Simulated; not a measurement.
# H₂O+ (doublet): correlated methods under varied settings at a displaced geometry (v1)

What do other methods and options give for H₂O+ (doublet) at this geometry, and how long do they take?

The runs use an electronic-structure code, Gaussian basis; the settings change from run to run.

10 further runs of the same task are left out: 2 that didn't finish, 8 set aside as unsound or not needed.

### 1 The system

The geometry is a PBE0/def2-TZVP stationary point (not a proven minimum) with its atoms shifted at random (size 0.040 Å).

3 atoms, charge 1, spin multiplicity 2.

Atoms are counted from 1 here; the program's logs count them from 0.

Bond lengths: O1–H2 1.004 Å, O1–H3 0.988 Å. Angles: H2–O1–H3 107.0°.

### 2 MP2 on UHF/def2-SVPD

Input file in.yaml:

```yaml
crystal:
  periodic: [false, false, false]
  atoms:
    - {symbol: O, position_ang: [-0.002590, -0.066119, 0.003632]}
    - {symbol: H, position_ang: [-0.003424, 0.495110, -0.828661]}
    - {symbol: H, position_ang: [0.044540, 0.554420, 0.771006]}
basis:
  gaussian: {orbitals: def2-SVPD}
total_charge: 1
magnetization: {spin_polarized: true, initial_magnetization: 1}
hamiltonian: {pseudopotentials: {relativity: none}}
correlation: {method: mp2, electrons: outside_noble_gas}
accuracy: high
```

Command:

```
$ dft run in.yaml --threads 1 --pin off --events-out ev --progress --plain --max-ram 2393MiB
```

Log:

```text
Functional definition: HF
  name "HF"
  cite "Fock, Z. Phys. 61, 126 (1930) doi:10.1007/BF01340294"
  parent pbe
  exchange = exact_x
  correlation = 0
703 factors; integrals over basis functions are off by at most 3.6e-9 eV
mean field evaluation 1: about -2054.0049 eV, gradient 2.6e1 eV
mean field evaluation 2: about -2054.0094 eV, gradient 2.5e1 eV
mean field evaluation 4: about -2056.2964 eV, gradient 1.2e0 eV
mean field evaluation 8: about -2056.3070 eV, gradient 1.4e-3 eV
mean field -2056.30702039 eV, -75.5678891842 hartree, gradient 2.2e-8 eV, S^2 0.757482; 0 other end points of the search recorded, 0 dependent functions left out
1 core orbitals not correlated: weight in the atoms' cores, before any rotation towards them, 1.000 or more for the frozen orbitals, at most 0.000 for the correlated occupied ones
reference -2056.30702039 eV, -75.5678891842 hartree; 4, 3 occupied and 34, 35 virtual orbitals, 703 factors
second order -4.26322608 eV of doubles, -0.00000000 eV of singles
Total energy: -2060.57024647 eV, -75.7245598529 hartree
```

Run time: 0.24 s. Hardware: 1 thread of Arm Neoverse V1, shared host.

From the report: ⟨S²⟩ of the determinant 0.757 (pure doublet: 0.75).

### 3 CISD/def2-TZVP

Input file in.yaml:

```yaml
crystal:
  periodic: [false, false, false]
  atoms:
    - {symbol: O, position_ang: [-0.002590, -0.066119, 0.003632]}
    - {symbol: H, position_ang: [-0.003424, 0.495110, -0.828661]}
    - {symbol: H, position_ang: [0.044540, 0.554420, 0.771006]}
basis:
  gaussian: {orbitals: def2-TZVP}
total_charge: 1
magnetization: {spin_polarized: false, initial_magnetization: 1}
correlation: {active_space: {ras: {orbitals: [3, 1, 38], electrons: 7, max_holes: 2, max_particles: 2}, fixed_orbitals: true}}
```

Launched as before.

Log:

```text
Functional definition: HF
  name "HF"
  cite "Fock, Z. Phys. 61, 126 (1930) doi:10.1007/BF01340294"
  parent pbe
  exchange = exact_x
  correlation = 0
305 factors; integrals over basis functions are off by at most 1.5e-3 eV
mean field evaluation 1: about -2056.3676 eV, gradient 3.8e1 eV
mean field evaluation 2: about -2056.3678 eV, gradient 3.8e1 eV
mean field evaluation 4: about -2058.6180 eV, gradient 1.7e0 eV
mean field evaluation 8: about -2058.6270 eV, gradient 1.9e-4 eV
mean field -2058.62700683 eV, -75.6531471135 hartree, gradient 5.6e-7 eV, S^2 0.750000; 0 other end points of the search recorded, 0 dependent functions left out
reference -2058.62700683 eV, -75.6531471135 hartree; 5, 4 occupied and 38, 39 virtual orbitals, 305 factors
state -2064.28251034 eV, -75.8609830340 hartree
Total energy: -2064.28251034 eV, -75.8609830340 hartree
```

Run time: 0.84 s. Hardware: 1 thread of Arm Neoverse V1, shared host.

From the report: 19,350 determinants.

### 4 HF/6-31++G**

Input file in.yaml:

```yaml
crystal:
  periodic: [false, false, false]
  atoms:
    - {symbol: O, position_ang: [-0.002590, -0.066119, 0.003632]}
    - {symbol: H, position_ang: [-0.003424, 0.495110, -0.828661]}
    - {symbol: H, position_ang: [0.044540, 0.554420, 0.771006]}
basis:
  gaussian: {orbitals: "6-31++G**"}
total_charge: 1
magnetization: {spin_polarized: true, initial_magnetization: 1}
hamiltonian: {xc: hf}
output: {orbitals: {seedname: orbitals}}
```

Launched as before.

Log:

```text
Functional definition: HF
  name "HF"
  cite "Fock, Z. Phys. 61, 126 (1930) doi:10.1007/BF01340294"
  parent pbe
  exchange = exact_x
  correlation = 0
318 factors; their error is unknown
mean field evaluation 1: about -2055.4165 eV, gradient 2.7e1 eV
mean field evaluation 2: about -2057.4605 eV, gradient 1.1e1 eV
mean field evaluation 4: about -2057.8630 eV, gradient 2.7e-1 eV
mean field evaluation 8: about -2057.8639 eV, gradient 4.3e-2 eV
mean field evaluation 16: about -2057.9348 eV, gradient 1.6e-5 eV
mean field -2057.93479671 eV, -75.6277088609 hartree, gradient 1.6e-5 eV, S^2 0.757270; 0 other end points of the search recorded, 0 dependent functions left out
reference -2057.93479671 eV, -75.6277088609 hartree; 5, 4 occupied and 26, 27 virtual orbitals, 318 factors
Total energy: -2057.93479671 eV, -75.6277088609 hartree
```

Run time: 0.09 s. Hardware: 1 thread of Arm Neoverse V1, shared host.

From the report: ⟨S²⟩ of the determinant 0.757 (pure doublet: 0.75).

### 5 BCCD(T) on UHF/aug-cc-pVDZ

Changes to in.yaml since step 4:

```diff
@@ -7,6 +7,7 @@
 basis:
-  gaussian: {orbitals: "6-31++G**"}
+  gaussian: {orbitals: aug-cc-pVDZ}
 total_charge: 1
 magnetization: {spin_polarized: true, initial_magnetization: 1}
-hamiltonian: {xc: hf}
-output: {orbitals: {seedname: orbitals}}
+hamiltonian: {pseudopotentials: {relativity: none}}
+correlation: {method: bccd_t, electrons: outside_noble_gas}
+output: {forces: true}
```

The command is unchanged.

Log:

```text
Functional definition: HF
  name "HF"
  cite "Fock, Z. Phys. 61, 126 (1930) doi:10.1007/BF01340294"
  parent pbe
  exchange = exact_x
  correlation = 0
385 factors; integrals over basis functions are off by at most 8.3e-4 eV
mean field evaluation 1: about -2055.7633 eV, gradient 2.6e1 eV
mean field evaluation 2: about -2055.7624 eV, gradient 2.6e1 eV
mean field evaluation 4: about -2058.2031 eV, gradient 1.2e0 eV
mean field evaluation 8: about -2058.2135 eV, gradient 1.1e-3 eV
mean field evaluation 16: about -2058.2135 eV, gradient 1.3e-6 eV
mean field evaluation 32: about -2056.0596 eV, gradient 2.7e-1 eV
mean field -2058.21348406 eV, -75.6379504321 hartree, gradient 1.3e-6 eV, S^2 0.757405; 1 other end points of the search recorded, 0 dependent functions left out
determinant -2058.21348406 eV, -75.6379504321 hartree, with singles and doubles -2063.00952411 eV, -75.8142016530 hartree
determinant -2056.06019069 eV, -75.5588183601 hartree, with singles and doubles -2060.85400616 eV, -75.7349878295 hartree
1 core orbitals not correlated: weight in the atoms' cores, before any rotation towards them, 1.000 or more for the frozen orbitals, at most 0.000 for the correlated occupied ones
reference -2058.21348406 eV, -75.6379504321 hartree; 4, 3 occupied and 36, 37 virtual orbitals, 385 factors
second order -4.33239025 eV of doubles, -0.00000000 eV of singles
cycle   1  -4.78518119 eV  change   -2.2e-1 eV  update   1.3e-2
cycle   2  -4.79402123 eV  change   -8.8e-3 eV  update   3.4e-3
cycle   3  -4.79413732 eV  change   -1.2e-4 eV  update   1.4e-3
cycle   4  -4.79431436 eV  change   -1.8e-4 eV  update   4.1e-4
cycle   5  -4.79436264 eV  change   -4.8e-5 eV  update   1.4e-4
cycle   6  -4.79443646 eV  change   -7.4e-5 eV  update   5.0e-5
cycle   7  -4.79445662 eV  change   -2.0e-5 eV  update   1.4e-5
cycle   8  -4.79446215 eV  change   -5.5e-6 eV  update   4.8e-6
cycle   9  -4.79446379 eV  change   -1.6e-6 eV  update   1.8e-6
cycle  10  -4.79446464 eV  change   -8.5e-7 eV  update   6.8e-7
perturbative correction -0.08538997 eV, -0.0031380235 hartree
the calculation of the forces begins
Total energy: -2063.09333867 eV, -75.8172817814 hartree
Atom 0 at    -0.002590    -0.066119     0.003632 Å, force    -0.031197    -0.395340    -0.530005 eV/Å
Atom 1 at    -0.003424     0.495110    -0.828661 Å, force    -0.006444    -0.023115    -0.193232 eV/Å
Atom 2 at     0.044540     0.554420     0.771006 Å, force     0.037641     0.418455     0.723237 eV/Å
Dipole moment:     0.017332     0.443346    -0.025616 e Å
```

Run time: 2.5 s. Hardware: 1 thread of Arm Neoverse V1, shared host.

From the report: ⟨S²⟩ of the determinant 0.757 (pure doublet: 0.75); correlation -4.8799 eV; largest double amplitude 0.02.

### 6 CCSD on ROHF/x2c-TZVPPall

Input file in.yaml:

```yaml
crystal:
  periodic: [false, false, false]
  atoms:
    - {symbol: O, position_ang: [-0.002590, -0.066119, 0.003632]}
    - {symbol: H, position_ang: [-0.003424, 0.495110, -0.828661]}
    - {symbol: H, position_ang: [0.044540, 0.554420, 0.771006]}
basis:
  gaussian: {orbitals: x2c-TZVPPall, fitting: {mean_field: def2-universal-jkfit}}
total_charge: 1
magnetization: {spin_polarized: false, initial_magnetization: 1}
correlation: {method: ccsd, electrons: all}
output: {forces: true}
```

Same command.

Log:

```text
Functional definition: HF
  name "HF"
  cite "Fock, Z. Phys. 61, 126 (1930) doi:10.1007/BF01340294"
  parent pbe
  exchange = exact_x
  correlation = 0
113 factors; integrals over basis functions are off by at most 9.2e-1 eV
mean field evaluation 1: about -2057.8618 eV, gradient 3.8e1 eV
mean field evaluation 2: about -2059.6062 eV, gradient 1.7e1 eV
mean field evaluation 4: about -2060.1189 eV, gradient 2.5e-1 eV
mean field evaluation 8: about -2060.1192 eV, gradient 2.6e-6 eV
mean field evaluation 16: about -2058.0387 eV, gradient 3.3e-1 eV
mean field -2060.11915906 eV, -75.7079826967 hartree, gradient 2.6e-6 eV, S^2 0.750000; 1 other end points of the search recorded, 0 dependent functions left out
mean field evaluation 32: about -2059.8426 eV, gradient 1.2e1 eV
determinant -2060.11915906 eV, -75.7079826967 hartree, with singles and doubles -2066.57829848 eV, -75.9453516919 hartree
determinant -2058.03929967 eV, -75.6315492737 hartree, with singles and doubles -2064.47389217 eV, -75.8680161865 hartree
reference -2060.11915906 eV, -75.7079826967 hartree; 5, 4 occupied and 54, 55 virtual orbitals, 113 factors
second order -5.91291085 eV of doubles, -0.09884229 eV of singles
cycle   1  -6.44024516 eV  change   -9.4e-1 eV  update   1.2e-2
cycle   2  -6.45460536 eV  change   -1.4e-2 eV  update   2.6e-3
cycle   3  -6.45510415 eV  change   -5.0e-4 eV  update   8.9e-4
cycle   4  -6.45505922 eV  change    4.5e-5 eV  update   3.0e-4
cycle   5  -6.45511217 eV  change   -5.3e-5 eV  update   1.0e-4
cycle   6  -6.45515046 eV  change   -3.8e-5 eV  update   2.9e-5
cycle   7  -6.45516528 eV  change   -1.5e-5 eV  update   8.3e-6
cycle   8  -6.45516868 eV  change   -3.4e-6 eV  update   2.9e-6
cycle   9  -6.45516989 eV  change   -1.2e-6 eV  update   9.8e-7
the calculation of the forces begins
Total energy: -2066.57432895 eV, -75.9452058145 hartree
Relativity: scalar
Atom 0 at    -0.002590    -0.066119     0.003632 Å, force    -0.011585     0.088143    -0.533004 eV/Å
Atom 1 at    -0.003424     0.495110    -0.828661 Å, force    -0.007286    -0.245509     0.095377 eV/Å
Atom 2 at     0.044540     0.554420     0.771006 Å, force     0.018872     0.157365     0.437627 eV/Å
Dipole moment:     0.017652     0.451661    -0.026282 e Å
```

It took 3 s on 1 thread of Arm Neoverse V1, shared host.

From the report: correlation -6.4552 eV; T1 0.012; largest double amplitude 0.03.

### 7 CCSD/cc-pVTZ

Changes to in.yaml since step 6:

```diff
@@ -7,6 +7,8 @@
 basis:
-  gaussian: {orbitals: x2c-TZVPPall, fitting: {mean_field: def2-universal-jkfit}}
+  gaussian: {orbitals: cc-pVTZ}
 total_charge: 1
 magnetization: {spin_polarized: false, initial_magnetization: 1}
+hamiltonian: {xc: {name: PBE0}}
 correlation: {method: ccsd, electrons: all}
+scf: {lower_state_search: light}
 output: {forces: true}
```

Launched as before.

Log:

```text
Functional definition: PBE0
  name "PBE0"
  cite "Adamo & Barone, J. Chem. Phys. 110, 6158 (1999) doi:10.1063/1.478522"
  cite "Perdew, Burke & Ernzerhof, Phys. Rev. Lett. 77, 3865 (1996) doi:10.1103/PhysRevLett.77.3865"
  parent pbe
  parameter a = 0.25
  parameter kappa = 0.804
  parameter beta = 0.06672455060314922
  exchange = (1 - a)*pbe_x(kappa = kappa, mu = beta*pi^2/3) + a*exact_x
  correlation = pbe_c(beta = beta)
340 factors; integrals over basis functions are off by at most 6.5e-4 eV
mean field evaluation 1: about -2059.4110 eV, gradient 6.4e1 eV
mean field evaluation 2: about -2059.4080 eV, gradient 6.4e1 eV
mean field evaluation 4: about -2065.7955 eV, gradient 3.3e0 eV
mean field evaluation 8: about -2065.8150 eV, gradient 4.8e-2 eV
mean field -2065.81502424 eV, -75.9173018809 hartree, gradient 5.1e-6 eV, S^2 0.750000; 0 other end points of the search recorded, 0 dependent functions left out
mean field evaluation 16: about -2056.3934 eV, gradient 2.8e1 eV
reference -2058.50953211 eV, -75.6488299972 hartree; 5, 4 occupied and 53, 54 virtual orbitals, 340 factors
second order -5.91557634 eV of doubles, -0.18202608 eV of singles
cycle   1  -6.28984565 eV  change   -1.9e-1 eV  update   3.0e-2
cycle   2  -6.39976055 eV  change   -1.1e-1 eV  update   1.0e-2
cycle   3  -6.41417110 eV  change   -1.4e-2 eV  update   4.1e-3
cycle   4  -6.41400286 eV  change    1.7e-4 eV  update   1.6e-3
cycle   5  -6.41452136 eV  change   -5.2e-4 eV  update   6.1e-4
cycle   6  -6.41468247 eV  change   -1.6e-4 eV  update   2.0e-4
cycle   7  -6.41470697 eV  change   -2.5e-5 eV  update   6.7e-5
cycle   8  -6.41470697 eV  change   -5.5e-9 eV  update   2.0e-5
cycle   9  -6.41470757 eV  change   -6.0e-7 eV  update   5.8e-6
cycle  10  -6.41470893 eV  change   -1.4e-6 eV  update   1.8e-6
cycle  11  -6.41470820 eV  change    7.2e-7 eV  update   6.1e-7
the calculation of the forces begins
Total energy: -2064.92424031 eV, -75.8845661757 hartree
Atom 0 at    -0.002590    -0.066119     0.003632 Å, force    -0.010726     0.115158    -0.541475 eV/Å
Atom 1 at    -0.003424     0.495110    -0.828661 Å, force    -0.007593    -0.261315     0.107222 eV/Å
Atom 2 at     0.044540     0.554420     0.771006 Å, force     0.018319     0.146156     0.434253 eV/Å
Dipole moment:     0.017653     0.451710    -0.026308 e Å
```

Wall time 4.9 s (1 thread of Arm Neoverse V1, shared host).

From the report: correlation -6.4147 eV; T1 0.011; largest double amplitude 0.03. The orbitals are Kohn-Sham ones, so correlation energy and T1 don't compare with those on Hartree-Fock orbitals.

### 8 The runs in one table

```csv
level,correlated,functions,energy (eV),time
MP2 on UHF/def2-SVPD,outside noble gas,39,-2060.5702,0.24 s
CISD/def2-TZVP,valence,43,-2064.2825,0.84 s
HF/6-31++G**,,31,-2057.9348,0.09 s
BCCD(T) on UHF/aug-cc-pVDZ,outside noble gas,41,-2063.0933,2.5 s
CCSD on ROHF/x2c-TZVPPall,all,59,-2066.5743,3 s
CCSD/cc-pVTZ (on PBE0 orbitals),all,58,-2064.9242,4.9 s
```

### 9 Outcome

```
quantity                                   value
    runs                                       6
quickest                    HF/6-31++G**, 0.09 s
 slowest  CCSD/cc-pVTZ (on PBE0 orbitals), 4.9 s
```

**Reading.** Total energies in different bases, with other cores or another treatment of relativity can't be set against each other. CCSD/cc-pVTZ (on PBE0 orbitals) took 55 times as long as HF/6-31++G**; the jobs differ in more than the method.
